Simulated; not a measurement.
**AlSiH (triplet): correlated methods under varied settings at scale of all distances = 1.123**

What do other methods and options give for AlSiH (triplet) at this geometry, and how long do they take?

The runs use an electronic-structure code, Gaussian basis; the settings change from run to run.

14 further runs of the same task are left out: 11 that didn't finish, 3 set aside as unsound or not needed.

### 1 The geometry

The geometry derives from a PBE0/def2-TZVP stationary point (not a proven minimum). All distances are scaled together.

3 atoms, charge 0, spin multiplicity 3.

Atoms are counted from 1 here; the program's logs count them from 0.

Bond lengths: Si1–Al2 2.684 Å.

### 2 CASSCF(2,6)/cc-pVDZ

The input, in.yaml:

```yaml
crystal:
  periodic: [false, false, false]
  atoms:
    - {symbol: Si, position_ang: [0.000000, -0.040384, 1.308758]}
    - {symbol: Al, position_ang: [0.000000, -0.013244, -1.375539]}
    - {symbol: H, position_ang: [0.000000, 1.479803, 0.354229]}
basis:
  gaussian: {orbitals: cc-pVDZ}
magnetization: {spin_polarized: false, initial_magnetization: 2}
correlation: {active_space: {window: {electrons: 2, orbitals: 6}}}
```

Launch:

```sh
> dft run in.yaml --threads 1 --pin off --events-out ev --progress --plain --max-ram 2393MiB
```

Standard output:

```text
Functional definition: HF
  name "HF"
  cite "Fock, Z. Phys. 61, 126 (1930) doi:10.1007/BF01340294"
  parent pbe
  exchange = exact_x
  correlation = 0
411 factors; integrals over basis functions are off by at most 1.1e-3 eV
mean field evaluation 1: about -14458.0616 eV, gradient 5.7e0 eV
mean field evaluation 2: about -14458.0720 eV, gradient 5.7e0 eV
mean field evaluation 4: about -14458.4842 eV, gradient 1.4e0 eV
mean field evaluation 8: about -14458.5170 eV, gradient 1.6e-1 eV
mean field -14458.51767428 eV, -531.3407241946 hartree, gradient 1.1e-6 eV, S^2 2.000000; 0 other end points of the search recorded, 0 dependent functions left out
reference -14458.51767428 eV, -531.3407241946 hartree; 15, 13 occupied and 26, 28 virtual orbitals, 411 factors
state -14458.70665486 eV, -531.3476691026 hartree
Total energy: -14458.70665486 eV, -531.3476691026 hartree
```

It took 2 s on 1 thread of Arm Neoverse V1, shared host.

From the report: 36 determinants; active occupations 0.99, 0.99, 0.01, 0.01, 0.00, 0.00.

### 3 CASSCF(2,3)/cc-pVDZ

in.yaml, as its differences from that of step 2:

```diff
@@ -9,2 +9,2 @@
 magnetization: {spin_polarized: false, initial_magnetization: 2}
-correlation: {active_space: {window: {electrons: 2, orbitals: 6}}}
+correlation: {active_space: {window: {electrons: 2, orbitals: 3}}}
```

Same command.

Standard output:

```text
Functional definition: HF
  name "HF"
  cite "Fock, Z. Phys. 61, 126 (1930) doi:10.1007/BF01340294"
  parent pbe
  exchange = exact_x
  correlation = 0
411 factors; integrals over basis functions are off by at most 1.1e-3 eV
mean field evaluation 1: about -14458.0616 eV, gradient 5.7e0 eV
mean field evaluation 2: about -14458.0720 eV, gradient 5.7e0 eV
mean field evaluation 4: about -14458.4842 eV, gradient 1.4e0 eV
mean field evaluation 8: about -14458.5170 eV, gradient 1.6e-1 eV
mean field -14458.51767428 eV, -531.3407241946 hartree, gradient 1.1e-6 eV, S^2 2.000000; 0 other end points of the search recorded, 0 dependent functions left out
reference -14458.51767428 eV, -531.3407241946 hartree; 15, 13 occupied and 26, 28 virtual orbitals, 411 factors
state -14458.51767428 eV, -531.3407241946 hartree
Total energy: -14458.51767428 eV, -531.3407241946 hartree
```

Run time: 0.51 s. Hardware: 1 thread of Arm Neoverse V1, shared host.

From the report: 9 determinants; active occupations 1.00, 1.00, 0.00. With so small a space the active step adds no correlation: the energy is the mean field's.

### 4 CCSDT(Q)/cc-pVDZ

The input, in.yaml:

```yaml
crystal:
  periodic: [false, false, false]
  atoms:
    - {symbol: Si, position_ang: [0.000000, -0.040384, 1.308758]}
    - {symbol: Al, position_ang: [0.000000, -0.013244, -1.375539]}
    - {symbol: H, position_ang: [0.000000, 1.479803, 0.354229]}
basis:
  gaussian: {orbitals: cc-pVDZ, point_charges: [{charge: -1.00, position_ang: [2.785, 0.018, 0.332]}]}
magnetization: {spin_polarized: true, initial_magnetization: 2}
hamiltonian: {xc: {name: PBE0}}
correlation: {method: ccsdt_q, electrons: outside_noble_gas}
```

Same command.

Standard output, shortened:

```text
Functional definition: PBE0
  name "PBE0"
  cite "Adamo & Barone, J. Chem. Phys. 110, 6158 (1999) doi:10.1063/1.478522"
  cite "Perdew, Burke & Ernzerhof, Phys. Rev. Lett. 77, 3865 (1996) doi:10.1103/PhysRevLett.77.3865"
  parent pbe
[...]
789 factors; integrals over basis functions are off by at most 2.0e-7 eV
[...]
mean field -14481.97259373 eV, -532.2026765861 hartree, gradient 2.2e-6 eV, S^2 2.014646; 0 other end points of the search recorded, 0 dependent functions left out
10 core orbitals not correlated: weight in the atoms' cores, before any rotation towards them, 1.000 or more for the frozen orbitals, at most 0.000 for the correlated occupied ones
reference -14458.93567126 eV, -531.3560853001 hartree; 5, 3 occupied and 26, 28 virtual orbitals, 789 factors
second order -3.44576529 eV of doubles, -0.14341470 eV of singles
cycle   1  -4.07941784 eV  change   -4.9e-1 eV  update   9.4e-2
[...]
cycle  21  -4.58675627 eV  change    2.8e-7 eV  update   8.4e-7
perturbative correction -0.01529076 eV, -0.0005619249 hartree
Total energy: -14463.53771828 eV, -531.5252074089 hartree
```

Wall time 11 s (1 thread of Arm Neoverse V1, shared host).

From the report: ⟨S²⟩ of the determinant 2.015 (pure triplet: 2.00); correlation -4.6020 eV; T1 0.012; largest double amplitude 0.07. The orbitals are Kohn-Sham ones, so correlation energy and T1 don't compare with those on Hartree-Fock orbitals.

### 5 CCSDT(Q)/cc-pVDZ

The input, in.yaml:

```yaml
crystal:
  periodic: [false, false, false]
  atoms:
    - {symbol: Si, position_ang: [0.000000, -0.040384, 1.308758]}
    - {symbol: Al, position_ang: [0.000000, -0.013244, -1.375539]}
    - {symbol: H, position_ang: [0.000000, 1.479803, 0.354229]}
basis:
  gaussian: {orbitals: cc-pVDZ}
magnetization: {spin_polarized: true, initial_magnetization: 2}
hamiltonian: {xc: {name: B3LYP}, pseudopotentials: {relativity: scalar}}
correlation: {method: ccsdt_q, electrons: outside_noble_gas, diis_vectors: 1}
scf: {omitted_lower_state_checks: [cluster_reference]}
```

Same command.

Standard output, shortened:

```text
Functional definition: B3LYP
  name "B3LYP"
  cite "Stephens, Devlin, Chabalowski & Frisch, J. Phys. Chem. 98, 11623 (1994) doi:10.1021/j100096a001"
  cite "Becke, Phys. Rev. A 38, 3098 (1988) doi:10.1103/PhysRevA.38.3098"
  cite "Lee, Yang & Parr, Phys. Rev. B 37, 785 (1988) doi:10.1103/PhysRevB.37.785"
  cite "Vosko, Wilk & Nusair, Can. J. Phys. 58, 1200 (1980) doi:10.1139/p80-159"
[...]
789 factors; integrals over basis functions are off by at most 2.0e-7 eV
[...]
mean field -14514.48116295 eV, -533.3973444698 hartree, gradient 6.4e-6 eV, S^2 2.008896; 0 other end points of the search recorded, 0 dependent functions left out
10 core orbitals not correlated: weight in the atoms' cores, before any rotation towards them, 1.000 or more for the frozen orbitals, at most 0.000 for the correlated occupied ones
reference -14483.86320997 eV, -532.2721554514 hartree; 5, 3 occupied and 26, 28 virtual orbitals, 789 factors
second order -3.49872658 eV of doubles, -0.17353330 eV of singles
cycle   1  -4.15819992 eV  change   -4.9e-1 eV  update   9.3e-2
[...]
cycle  41  -4.65402729 eV  change    3.2e-7 eV  update   9.8e-7
perturbative correction -0.01476289 eV, -0.0005425261 hartree
Total energy: -14488.53200015 eV, -532.4437303258 hartree
Relativity: scalar
Checks for a lower state left out: cluster_reference
```

It took 13 s on 1 thread of Arm Neoverse V1, shared host.

From the report: ⟨S²⟩ of the determinant 2.009 (pure triplet: 2.00); correlation -4.6688 eV; T1 0.014; largest double amplitude 0.08. The orbitals are Kohn-Sham ones, so correlation energy and T1 don't compare with those on Hartree-Fock orbitals.

### 6 CCSDT/cc-pVDZ

The input, in.yaml:

```yaml
crystal:
  periodic: [false, false, false]
  atoms:
    - {symbol: Si, position_ang: [0.000000, -0.040384, 1.308758]}
    - {symbol: Al, position_ang: [0.000000, -0.013244, -1.375539]}
    - {symbol: H, position_ang: [0.000000, 1.479803, 0.354229]}
basis:
  gaussian: {orbitals: cc-pVDZ, point_charges: [{charge: 1.00, position_ang: [4.471, -0.699, -0.503]}]}
magnetization: {spin_polarized: false, initial_magnetization: 2}
hamiltonian: {xc: {name: r2SCAN}}
correlation: {method: ccsdt, electrons: outside_noble_gas}
scf: {lower_state_search: off}
output: {forces: true}
```

Launched as before.

Standard output, shortened:

```text
Functional definition: r2SCAN
  name "r2SCAN"
  cite "Furness, Kaplan, Ning, Perdew & Sun, J. Phys. Chem. Lett. 11, 8208 (2020) doi:10.1021/acs.jpclett.0c02405"
  cite "Furness, Kaplan, Ning, Perdew & Sun, J. Phys. Chem. Lett. 11, 9248 (2020) doi:10.1021/acs.jpclett.0c03077"
  parent r2scan
[...]
789 factors; integrals over basis functions are off by at most 2.0e-7 eV
[...]
mean field -14486.33074494 eV, -532.3628356888 hartree, gradient 3.5e-6 eV, S^2 2.000000; 0 other end points of the search recorded, 0 dependent functions left out
10 core orbitals not correlated: weight in the atoms' cores, before any rotation towards them, 1.000 or more for the frozen orbitals, at most 0.000 for the correlated occupied ones
reference -14458.26116150 eV, -531.3312975236 hartree; 5, 3 occupied and 26, 28 virtual orbitals, 789 factors
second order -3.63893120 eV of doubles, -0.23814301 eV of singles
cycle   1  -4.32927703 eV  change   -4.5e-1 eV  update   9.6e-2
[...]
cycle  18  -4.84554731 eV  change    5.0e-7 eV  update   5.8e-7
[...]
Total energy: -14463.10670881 eV, -531.5093681028 hartree
Atom 0 at     0.000000    -0.040384     1.308758 Å, force     0.106160     1.075412    -1.617710 eV/Å
Atom 1 at     0.000000    -0.013244    -1.375539 Å, force    -0.013698     0.207475     1.141053 eV/Å
Atom 2 at     0.000000     1.479803     0.354229 Å, force     0.000314    -1.296577     0.430905 eV/Å
Dipole moment:    -0.326747    -0.004442    -0.261228 e Å
Checks for a lower state left out: starts, cluster_reference, orbital_swaps, neighbouring_geometries, increment
```

Wall time 32 s (1 thread of Arm Neoverse V1, shared host); peak memory 0.39 GiB.

From the report: correlation -4.8455 eV; T1 0.025; largest double amplitude 0.07. The orbitals are Kohn-Sham ones, so correlation energy and T1 don't compare with those on Hartree-Fock orbitals.

### 7 The runs in one table

Where basis and cores are those of an earlier UCCSDT(Q)/cc-pVDZ run (-14463.0929 eV), and the state is the same kind, the miss against it is given.

| level | correlated | functions | energy (eV) | from UCCSDT(Q) (meV) | time |
| --- | --- | --- | --- | --- | --- |
| CASSCF(2,6)/cc-pVDZ |  | 41 | -14458.7067 | 4386.2 | 2 s |
| CASSCF(2,3)/cc-pVDZ |  | 41 | -14458.5177 | 4575.2 | 0.51 s |
| CCSDT(Q)/cc-pVDZ (beside a point charge, on PBE0 orbitals) | outside noble gas | 41 | -14463.5377 |  | 11 s |
| CCSDT(Q)/cc-pVDZ (on B3LYP orbitals, relativity set) | outside noble gas | 41 | -14488.5320 |  | 13 s |
| CCSDT/cc-pVDZ (beside a point charge, on r2SCAN orbitals) | outside noble gas | 41 | -14463.1067 |  | 32 s |

### 8 Results

| quantity | value |
| --- | --- |
| runs | 5 |
| quickest | CASSCF(2,3)/cc-pVDZ, 0.51 s |
| slowest | CCSDT/cc-pVDZ (beside a point charge, on r2SCAN orbitals), 32 s |

What this shows: Total energies in different bases, with other cores or another treatment of relativity can't be set against each other. CCSDT/cc-pVDZ (beside a point charge, on r2SCAN orbitals) took 62 times as long as CASSCF(2,3)/cc-pVDZ; the jobs differ in more than the method. Hartree-Fock, CASSCF and CASCI lack dynamic correlation by design.
